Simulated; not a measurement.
**CHB (singlet): inputs that go wrong at distance C2–H3 = 1.998 Å**

3 inputs are run for CHB (singlet) as typed; the log has to tell whether the result can be used and what must change.

Computed with an electronic-structure code, Gaussian basis. Level: the settings change from run to run.

**1. The geometry**

The geometry derives from a PBE0/def2-TZVP stationary point (not a proven minimum). One bond is set to the value named and the two fragments are kept rigid.

3 atoms, charge 0, spin multiplicity 1.

Atoms are counted from 1 here; the program's logs count them from 0.

Bond lengths: B1–C2 1.383 Å.

As a file:

```mol
CHB
  3D, bonds by distance, orders not assigned

  3  1  0  0  0  0  0  0  0  0999 V2000
    0.0000    0.0609    0.8144 B   0  0
    0.0000   -0.1444   -0.5533 C   0  0
    0.0000    1.0673   -2.1419 H   0  0
  1  2  8  0
M  END
```

**2. Input 1**

in.yaml reads:

```yaml
crystal:
  periodic: [false, false, false]
  atoms:
    - {symbol: B, position_ang: [0.000000, 0.060948, 0.814354]}
    - {symbol: C, position_ang: [0.000000, -0.144429, -0.553265]}
    - {symbol: H, position_ang: [0.000000, 1.067310, -2.141879]}
basis:
  gaussian: {orbitals: 6-31G}
magnetization: {spin_polarized: false}
correlation: {method: sc_nevpt2, electrons: outside_noble_gas}
```

On the command line:

```
$ dft run in.yaml --threads 1 --pin off --events-out ev --progress --plain --max-ram 2393MiB
```

The log of the run:

```text
Error: this correlation method needs an active space: name one as the reference
```

Run time: 0.03 s. Hardware: 1 thread of Intel Xeon 6975P-C, shared host.

**Diagnosis.** The run was refused. This method needs an active space and has none. Fix: add an active_space block.

**3. Input 2**

in.yaml reads:

```yaml
crystal:
  periodic: [false, false, false]
  atoms:
    - {symbol: B, position_ang: [0.000000, 0.060948, 0.814354]}
    - {symbol: C, position_ang: [0.000000, -0.144429, -0.553265]}
    - {symbol: H, position_ang: [0.000000, 1.067310, -2.141879]}
basis:
  gaussian: {orbitals: cc-pVDZ}
correlation: {active_space: {ras: {orbitals: [4, 0, 27], electrons: 9, max_holes: 2, max_particles: 2}, fixed_orbitals: true}}
scf: {lower_state_search: off}
```

Launched as before.

The log of the run:

```text
Functional definition: HF
  name "HF"
  cite "Fock, Z. Phys. 61, 126 (1930) doi:10.1007/BF01340294"
  parent pbe
  exchange = exact_x
  correlation = 0
these checks for a lower state are left out or cut short: stability, starts, cluster_reference, orbital_swaps, neighbouring_geometries, increment
310 factors; integrals over basis functions are off by at most 1.3e-3 eV
mean field evaluation 1: about -1704.1459 eV, gradient 2.0e1 eV
mean field evaluation 2: about -1704.1481 eV, gradient 2.0e1 eV
mean field evaluation 4: about -1705.8273 eV, gradient 2.9e0 eV
mean field evaluation 8: about -1706.1412 eV, gradient 5.7e-1 eV
mean field evaluation 16: about -1706.1614 eV, gradient 2.3e-6 eV
mean field -1706.16143929 eV, -62.7002764162 hartree, gradient 2.3e-6 eV, S^2 0.000000; 0 other end points of the search recorded, 0 dependent functions left out
reference -1706.16143929 eV, -62.7002764162 hartree; 6, 6 occupied and 27, 27 virtual orbitals, 310 factors
Error: 9 electrons in 31 orbitals form no window around the highest filled level of the reference
```

Wall time 0.09 s (1 thread of Intel Xeon 6975P-C, shared host).

Diagnosis: The run stopped with an error. The electron count of the restricted space is wrong. To mend it, count the correlated electrons again.

**4. Input 3**

in.yaml reads:

```yaml
crystal:
  periodic: [false, false, false]
  atoms:
    - {symbol: B, position_ang: [0.000000, 0.060948, 0.814354]}
    - {symbol: C, position_ang: [0.000000, -0.144429, -0.553265]}
    - {symbol: H, position_ang: [0.000000, 1.067310, -2.141879]}
basis:
  gaussian: {orbitals: STO-3G, point_charges: [{charge: -1.00, position_ang: [4.146, 0.686, 0.886]}]}
magnetization: {spin_polarized: true, initial_magnetization: 0}
hamiltonian: {xc: {name: B3LYP}}
correlation: {method: ccsdtq, electrons: outside_noble_gas}
accuracy: high
frozen_core: true
output: {forces: true}
```

Launched as before.

The log of the run:

```text
Error: YAML parse error: error: line 13 column 1: unknown field `frozen_core`, expected one of crystal, accuracy, basis, kpoints, hamiltonian, magnetization, projection, total_charge, correlation, batch, efield, external_charges, scf, relax, neb, saddle, md, ramp, phonons, dielectric, real_time, elastic, magnetic_configurations, gw, evaluate, workflow, output, checkpoint, execution
  --> <input>:13:1
   |
11 | correlation: {method: ccsdtq, electrons: outside_noble_gas}
12 | accuracy: high
13 | frozen_core: true
   | ^ unknown field `frozen_core`, expected one of crystal, accuracy, basis, kpoints, hamiltonian, magnetization, projection, total_charge, correlation, batch, efield, external_charges, scf, relax, neb, saddle, md, ramp, phonons, dielectric, real_time, elastic, magnetic_configurations, gw, evaluate, workflow, output, checkpoint, execution
14 | output: {forces: true}
   |
```

Wall time 0.03 s (1 thread of Intel Xeon 6975P-C, shared host).

Diagnosis: The run was refused. The input holds a key that the program doesn't read here. Cure: remove it or spell it as the reference does.

**5. How the runs ended**

```tsv
input	level	ended	cause	time
1	'sc_nevpt2'/6-31G	refused	this method needs an active space and has none	0.03 s
2	CISD/cc-pVDZ	stopped by an error	the electron count of the restricted space is wrong	0.09 s
3	CCSDTQ/STO-3G	refused	the input holds a key that the program doesn't read here	0.03 s
```

2 refused, 1 stopped by an error.
